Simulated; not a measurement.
**BeBH (triplet): correlated methods under varied settings**

Aim: run BeBH (triplet) at one geometry under a spread of methods and options, and see what each costs and gives.

Method: the settings change from run to run; program: unnamed code, Gaussian basis.

28 further runs of the same task are left out: 10 for a known fault of the program, 9 that didn't finish, 9 set aside as unsound or not needed.

## Step 1: The system

The geometry is a PBE0/def2-TZVP stationary point (not a proven minimum) of the parent state, kept for this charge and spin.

3 atoms, charge 0, spin multiplicity 3.

Atoms are counted from 1 here; the program's logs count them from 0.

Bond lengths: B1–Be2 2.042 Å, Be2–H3 1.345 Å. Angles: B1–Be2–H3 180.0°.

## Step 2: CASSCF(4,7)/6-31G*

in.yaml

```yaml
crystal:
  periodic: [false, false, false]
  atoms:
    - {symbol: B, position_ang: [0.000000, 0.000000, 1.809825]}
    - {symbol: Be, position_ang: [0.000000, 0.000000, -0.232573]}
    - {symbol: H, position_ang: [0.000000, 0.000000, -1.577252]}
basis:
  gaussian: {orbitals: "6-31G*"}
magnetization: {spin_polarized: false, initial_magnetization: 2}
correlation: {active_space: {window: {electrons: 4, orbitals: 7}}}
accuracy: high
output: {forces: true}
```

Run with:

```console
> dft run in.yaml --threads 1 --pin off --events-out ev --progress --plain --max-ram 2393MiB
```

Standard output:

```text
Functional definition: HF
  name "HF"
  cite "Fock, Z. Phys. 61, 126 (1930) doi:10.1007/BF01340294"
  parent pbe
  exchange = exact_x
  correlation = 0
595 factors; integrals over basis functions are off by at most 3.1e-9 eV
mean field evaluation 1: about -1079.7195 eV, gradient 8.3e0 eV
mean field evaluation 2: about -1079.7226 eV, gradient 8.3e0 eV
mean field evaluation 4: about -1081.2166 eV, gradient 1.8e0 eV
mean field evaluation 8: about -1081.3537 eV, gradient 1.1e-1 eV
mean field evaluation 16: about -1074.2439 eV, gradient 6.4e0 eV
mean field evaluation 32: about -1081.3538 eV, gradient 2.2e-4 eV
mean field evaluation 64: about -1081.3062 eV, gradient 1.9e0 eV
mean field -1081.35384829 eV, -39.7390209567 hartree, gradient 5.2e-8 eV, S^2 2.000000; 6 other end points of the search recorded, 0 dependent functions left out
reference -1081.35384829 eV, -39.7390209567 hartree; 6, 4 occupied and 26, 28 virtual orbitals, 595 factors
state -1082.41289041 eV, -39.7779400368 hartree
the calculation of the forces begins
Total energy: -1082.41289041 eV, -39.7779400368 hartree
Atom 0 at     0.000000     0.000000     1.809825 Å, force    -0.000000     0.000000    -1.590417 eV/Å
Atom 1 at     0.000000     0.000000    -0.232573 Å, force    -0.000000    -0.000000     1.409620 eV/Å
Atom 2 at     0.000000     0.000000    -1.577252 Å, force     0.000000     0.000000     0.180797 eV/Å
Dipole moment:    -0.000000     0.000000     0.036437 e Å
```

Wall time 6.5 s (1 thread of AMD EPYC, shared host).

From the report: 441 determinants; active occupations 1.94, 1.00, 0.99, 0.03, 0.02, 0.02, 0.01.

## Step 3: BCCD on UHF/STO-3G

in.yaml

```yaml
crystal:
  periodic: [false, false, false]
  atoms:
    - {symbol: B, position_ang: [0.000000, 0.000000, 1.809825]}
    - {symbol: Be, position_ang: [0.000000, 0.000000, -0.232573]}
    - {symbol: H, position_ang: [0.000000, 0.000000, -1.577252]}
basis:
  gaussian: {orbitals: STO-3G, point_charges: [{charge: -0.50, position_ang: [2.670, -0.014, 0.771]}]}
magnetization: {spin_polarized: true, initial_magnetization: 2}
correlation: {method: bccd, electrons: outside_noble_gas}
accuracy: high
```

Same command.

Standard output (excerpt; [...] marks lines left out):

```text
Functional definition: HF
  name "HF"
  cite "Fock, Z. Phys. 61, 126 (1930) doi:10.1007/BF01340294"
  parent pbe
[...]
167 factors; integrals over basis functions are off by at most 2.1e-7 eV
[...]
mean field -1066.35463754 eV, -39.1878101284 hartree, gradient 2.8e-8 eV, S^2 2.000617; 8 other end points of the search recorded, 0 dependent functions left out
determinant -1066.35463754 eV, -39.1878101284 hartree, with singles and doubles -1067.87696093 eV, -39.2437544810 hartree
determinant -1066.17459743 eV, -39.1811937764 hartree, with singles and doubles -1067.68504538 eV, -39.2367017149 hartree
determinant -1063.90550147 eV, -39.0978060379 hartree, with singles and doubles -1065.43685251 eV, -39.1540821507 hartree
determinant -1066.35463754 eV, -39.1878101284 hartree, with singles and doubles -1067.87750587 eV, -39.2437745072 hartree
determinant -1066.17459743 eV, -39.1811937764 hartree, with singles and doubles -1067.68561677 eV, -39.2367227130 hartree
2 core orbitals not correlated: weight in the atoms' cores, before any rotation towards them, 1.000 or more for the frozen orbitals, at most 0.000 for the correlated occupied ones
reference -1066.35463754 eV, -39.1878101284 hartree; 4, 2 occupied and 5, 7 virtual orbitals, 167 factors
second order -0.89792135 eV of doubles, -0.00000000 eV of singles
cycle   1  -1.53006035 eV  change   -7.2e-3 eV  update   1.1e-2
[...]
cycle  28  -1.52284940 eV  change   2.2e-10 eV  update  2.5e-10
Total energy: -1067.87748694 eV, -39.2437738117 hartree
```

Run time: 1.1 s. Hardware: 1 thread of AMD EPYC, shared host.

From the report: ⟨S²⟩ of the determinant 2.001 (pure triplet: 2.00); correlation -1.5228 eV; largest double amplitude 0.10.

## Step 4: CASCI(4,7)/6-31G*

in.yaml

```yaml
crystal:
  periodic: [false, false, false]
  atoms:
    - {symbol: B, position_ang: [0.000000, 0.000000, 1.809825]}
    - {symbol: Be, position_ang: [0.000000, 0.000000, -0.232573]}
    - {symbol: H, position_ang: [0.000000, 0.000000, -1.577252]}
basis:
  gaussian: {orbitals: "6-31G*"}
magnetization: {spin_polarized: false, initial_magnetization: 2}
hamiltonian: {pseudopotentials: {relativity: scalar}}
correlation: {active_space: {window: {electrons: 4, orbitals: 7}, fixed_orbitals: true}}
```

Launched as before.

Standard output:

```text
Functional definition: HF
  name "HF"
  cite "Fock, Z. Phys. 61, 126 (1930) doi:10.1007/BF01340294"
  parent pbe
  exchange = exact_x
  correlation = 0
312 factors; integrals over basis functions are off by at most 7.2e-4 eV
mean field evaluation 1: about -1079.9637 eV, gradient 8.3e0 eV
mean field evaluation 2: about -1079.9668 eV, gradient 8.3e0 eV
mean field evaluation 4: about -1081.4590 eV, gradient 1.8e0 eV
mean field evaluation 8: about -1081.5961 eV, gradient 1.1e-1 eV
mean field evaluation 16: about -1079.3249 eV, gradient 3.2e0 eV
mean field evaluation 32: about -1077.1799 eV, gradient 8.8e0 eV
mean field -1081.59619155 eV, -39.7479269071 hartree, gradient 4.9e-6 eV, S^2 2.000000; 6 other end points of the search recorded, 0 dependent functions left out
reference -1081.59619155 eV, -39.7479269071 hartree; 6, 4 occupied and 26, 28 virtual orbitals, 312 factors
state -1081.71307265 eV, -39.7522222083 hartree
Total energy: -1081.71307265 eV, -39.7522222083 hartree
Relativity: scalar
```

It took 1.1 s on 1 thread of AMD EPYC, shared host.

From the report: 108 determinants; active occupations 1.99, 1.00, 1.00, 0.00, 0.00, 0.00, 0.00.

## Step 5: CASCI(2,5)/STO-3G

in.yaml

```yaml
crystal:
  periodic: [false, false, false]
  atoms:
    - {symbol: B, position_ang: [0.000000, 0.000000, 1.809825]}
    - {symbol: Be, position_ang: [0.000000, 0.000000, -0.232573]}
    - {symbol: H, position_ang: [0.000000, 0.000000, -1.577252]}
basis:
  gaussian: {orbitals: STO-3G}
magnetization: {spin_polarized: false, initial_magnetization: 2}
correlation: {active_space: {window: {electrons: 2, orbitals: 5}, fixed_orbitals: true}}
output: {forces: true}
```

The command is unchanged.

Standard output (excerpt; [...] marks lines left out):

```text
Functional definition: HF
  name "HF"
  cite "Fock, Z. Phys. 61, 126 (1930) doi:10.1007/BF01340294"
  parent pbe
[...]
130 factors; integrals over basis functions are off by at most 1.8e-3 eV
[...]
mean field -1066.13339693 eV, -39.1796796860 hartree, gradient 1.7e-6 eV, S^2 2.000000; 6 other end points of the search recorded, 0 dependent functions left out
reference -1066.13339693 eV, -39.1796796860 hartree; 6, 4 occupied and 5, 7 virtual orbitals, 130 factors
state -1066.13339693 eV, -39.1796796860 hartree
[...]
Total energy: -1066.13339693 eV, -39.1796796860 hartree
Atom 0 at     0.000000     0.000000     1.809825 Å, force     0.000000     0.000000    -3.169415 eV/Å
Atom 1 at     0.000000     0.000000    -0.232573 Å, force     0.000000    -0.000000     2.101767 eV/Å
Atom 2 at     0.000000     0.000000    -1.577252 Å, force     0.000000     0.000000     1.067647 eV/Å
Dipole moment:     0.000000     0.000000     0.220714 e Å
```

Run time: 0.73 s. Hardware: 1 thread of AMD EPYC, shared host.

From the report: 4 determinants; active occupations 1.00, 1.00, 0.00, 0.00, 0.00. With so small a space the active step adds no correlation: the energy is the mean field's.

## Step 6: CASSCF(6,4)/6-31G*

Edit in.yaml of step 5 so:

```diff
@@ -7,5 +7,6 @@
 basis:
-  gaussian: {orbitals: STO-3G}
+  gaussian: {orbitals: "6-31G*"}
 magnetization: {spin_polarized: false, initial_magnetization: 2}
-correlation: {active_space: {window: {electrons: 2, orbitals: 5}, fixed_orbitals: true}}
+correlation: {active_space: {window: {electrons: 6, orbitals: 4}, states: [{multiplicity: 3, weights: [1, 1]}], root: 0}}
+accuracy: high
 output: {forces: true}
```

Launched as before.

Standard output (excerpt; [...] marks lines left out):

```text
Functional definition: HF
  name "HF"
  cite "Fock, Z. Phys. 61, 126 (1930) doi:10.1007/BF01340294"
  parent pbe
[...]
595 factors; integrals over basis functions are off by at most 3.1e-9 eV
[...]
mean field -1081.35384829 eV, -39.7390209567 hartree, gradient 5.2e-8 eV, S^2 2.000000; 6 other end points of the search recorded, 0 dependent functions left out
reference -1081.35384829 eV, -39.7390209567 hartree; 6, 4 occupied and 26, 28 virtual orbitals, 595 factors
state -1081.18212375 eV, -39.7327101962 hartree
state -1075.21012147 eV, -39.5132431604 hartree
[...]
Total energy: -1081.18212375 eV, -39.7327101962 hartree
Atom 0 at     0.000000     0.000000     1.809825 Å, force    -0.000000    -0.000000    -1.763924 eV/Å
Atom 1 at     0.000000     0.000000    -0.232573 Å, force     0.000000     0.000000     1.553221 eV/Å
Atom 2 at     0.000000     0.000000    -1.577252 Å, force     0.000000    -0.000000     0.210703 eV/Å
Dipole moment:    -0.000000     0.000000    -0.085335 e Å
```

Run time: 3.5 s. Hardware: 1 thread of AMD EPYC, shared host.

From the report: 16 determinants; active occupations (of the averaged states) 2.00, 1.50, 1.50, 1.00.

## Step 7: The runs in one table

```csv
level,correlated,functions,energy (eV),time
"CASSCF(4,7)/6-31G*",,32,-1082.4129,6.5 s
BCCD on UHF/STO-3G (beside a point charge),outside noble gas,11,-1067.8775,1.1 s
"CASCI(4,7)/6-31G* (relativity set)",,32,-1081.7131,1.1 s
"CASCI(2,5)/STO-3G",,11,-1066.1334,0.73 s
"CASSCF(6,4)/6-31G* (lowest root of an average)",,32,-1081.1821,3.5 s
```

## Step 8: What came out

| quantity | value |
| --- | --- |
| runs | 5 |
| quickest | CASCI(2,5)/STO-3G, 0.73 s |
| slowest | CASSCF(4,7)/6-31G*, 6.5 s |

Total energies in different bases, with other cores or another treatment of relativity can't be set against each other. CASSCF(4,7)/6-31G* took 9 times as long as CASCI(2,5)/STO-3G; the jobs differ in more than the method.
